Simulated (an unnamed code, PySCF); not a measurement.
# Ladder of methods for the bulk modulus B0 of rock-salt LiH

Reference value: 40.1 GPa (measured, 0 K value with the zero-point phonon effect removed; as tabulated in Mejia-Rodriguez and Trickey (2018), arXiv:1807.09216).

### Question
Which of these levels comes closest to the reference?
(A) CCSD (PySCF)
(B) LDA (unnamed code)
(C) Hartree–Fock (unnamed code)
(D) PBE (unnamed code)

### Answer
B, LDA (unnamed code)

```csv
level (code),value (GPa),cell (Å³/atom),error (%)
LDA (unnamed code),40.6,7.46,+1.2
PBE (unnamed code),36.3,8.04,-9.5
Hartree–Fock (unnamed code),32.0,8.68,-20
CCSD (PySCF),36.1 ± 1,8.19,-10.0
```

Of the ranked levels LDA (+1.2 %) comes nearest. Among them Hartree–Fock (-20 %) misses by most. Of the ranked levels only LDA lands within 5 %.

A ± on a computed value is a rough bar: the spread of its extrapolation, a floor set from checks against published values, or a statistical error. Each level is taken at its own relaxed cell. Cutoffs and k meshes differ between the levels. The unnamed code's density-functional and Hartree–Fock values are scalar-relativistic unless marked +SOC, with PAW data made under PBE.

Differences are worked out from the printed values.
